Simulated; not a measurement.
# AlSiH (triplet): inputs that go wrong at distance Si1–Al2 = 2.390 Å

2 inputs are run for AlSiH (triplet) as typed; the log has to tell whether the result can be used and what must change.

Program: an electronic-structure code, Gaussian basis. Level of theory: the settings change from run to run. These are calculated values, not measurements.

31 further runs of the same task are left out: 2 for a mislabelled method, 23 that didn't finish, 6 set aside as unsound or not needed.

### Step 1. The system

The geometry derives from a PBE0/def2-TZVP stationary point (not a proven minimum). One bond is set to the value named and the two fragments are kept rigid.

3 atoms, charge 0, spin multiplicity 3.

Atoms are counted from 1 here; the program's logs count them from 0.

Bond lengths: Si1–Al2 2.390 Å, Si1–H3 1.598 Å. Angles: Al2–Si1–H3 57.3°.

### Step 2. Try 1

Contents of in.yaml:

```yaml
crystal:
  periodic: [false, false, false]
  atoms:
    - {symbol: Si, position_ang: [0.000000, -0.035961, 1.165412]}
    - {symbol: Al, position_ang: [0.000000, -0.011793, -1.224879]}
    - {symbol: H, position_ang: [0.000000, 1.317723, 0.315431]}
basis:
  gaussian: {orbitals: 6-31G}
magnetization: {spin_polarized: false, initial_magnetization: 2}
correlation: {active_space: {window: {electrons: 2, orbitals: 1}}}
```

The run is started by

```
$ dft run in.yaml --threads 1 --pin off --events-out ev --progress --plain --max-ram 2393MiB
```

Log:

```text
Functional definition: HF
  name "HF"
  cite "Fock, Z. Phys. 61, 126 (1930) doi:10.1007/BF01340294"
  parent pbe
  exchange = exact_x
  correlation = 0
310 factors; integrals over basis functions are off by at most 2.1e-4 eV
mean field evaluation 1: about -14456.5623 eV, gradient 5.3e0 eV
mean field evaluation 2: about -14456.5653 eV, gradient 5.3e0 eV
mean field evaluation 4: about -14456.8739 eV, gradient 1.2e0 eV
mean field evaluation 8: about -14456.9082 eV, gradient 4.7e-2 eV
mean field evaluation 16: about -14456.8356 eV, gradient 9.1e-1 eV
mean field -14456.90826189 eV, -531.2815793802 hartree, gradient 2.8e-6 eV, S^2 2.000000; 2 other end points of the search recorded, 0 dependent functions left out
reference -14456.90826189 eV, -531.2815793802 hartree; 15, 13 occupied and 13, 15 virtual orbitals, 310 factors
Error: 2 electrons in 1 orbitals form no window around the highest filled level of the reference
```

Wall time 0.45 s (1 thread of Intel Xeon Platinum 8259CL at 2.50GHz, shared host).

**Diagnosis.** The run stopped with an error. The active window can't be built from these electrons and orbitals. To mend it, choose counts that fit the spin, the electrons and the basis.

### Step 3. Try 2

Contents of in.yaml:

```yaml
crystal:
  periodic: [false, false, false]
  atoms:
    - {symbol: Si, position_ang: [0.000000, -0.019031, 0.616736]}
    - {symbol: Al, position_ang: [0.000000, -0.006241, -0.648206]}
    - {symbol: H, position_ang: [0.000000, 0.697339, 0.166926]}
basis:
  gaussian: {orbitals: def2-SVP}
magnetization: {spin_polarized: false, initial_magnetization: 2}
correlation: {method: sc_nevpt2, electrons: all, active_space: {window: {electrons: 4, orbitals: 3}}}
accuracy: high
```

Same command.

Log:

```text
Functional definition: HF
  name "HF"
  cite "Fock, Z. Phys. 61, 126 (1930) doi:10.1007/BF01340294"
  parent pbe
  exchange = exact_x
  correlation = 0
702 factors; integrals over basis functions are off by at most 3.8e-9 eV
mean field evaluation 1: about -14413.8627 eV, gradient 1.6e1 eV
mean field evaluation 2: about -14413.8993 eV, gradient 1.6e1 eV
mean field evaluation 4: about -14415.3911 eV, gradient 1.2e0 eV
mean field evaluation 8: about -14415.4106 eV, gradient 2.5e-2 eV
mean field -14415.41057479 eV, -529.7565675072 hartree, gradient 2.3e-8 eV, S^2 2.000000; 0 other end points of the search recorded, 0 dependent functions left out
reference -14415.41057479 eV, -529.7565675072 hartree; 15, 13 occupied and 26, 28 virtual orbitals, 702 factors
state -14415.41057479 eV, -529.7565675072 hartree
state -14415.41057479 eV, -529.7565675072 hartree; corrected -14418.95985485 eV, -529.8870011438 hartree
WARN: 1 active orbitals are nearly empty or full. The corrections depend on them more than the energy does, and are more stable in an active space without them
Total energy: -14418.95985485 eV, -529.8870011438 hartree
```

Wall time 3 s (1 thread of Intel Xeon Platinum 8259CL at 2.50GHz, shared host).

Diagnosis: The run converged, which proves nothing about the input. The coordinates are scaled by the bohr-ångström factor. The shortest distance is 0.85 Å, against 1.60 Å in the geometry of step 1. Its energy belongs to another geometry. To mend it, restore the coordinates in ångström.

### Step 4. How the runs ended

| try | level | ended | cause | time |
| --- | --- | --- | --- | --- |
| 1 | CASSCF(2,1)/6-31G | stopped by an error | the active window can't be built from these electrons and orbitals | 0.45 s |
| 2 | NEVPT2(4,3)/def2-SVP | converged | the coordinates are scaled by the bohr-ångström factor | 3 s |

1 stopped by an error, 1 converged. The input that converges on a wrong geometry or spin is the dangerous one: no error points at it, so geometry and ⟨S²⟩ have to be checked.
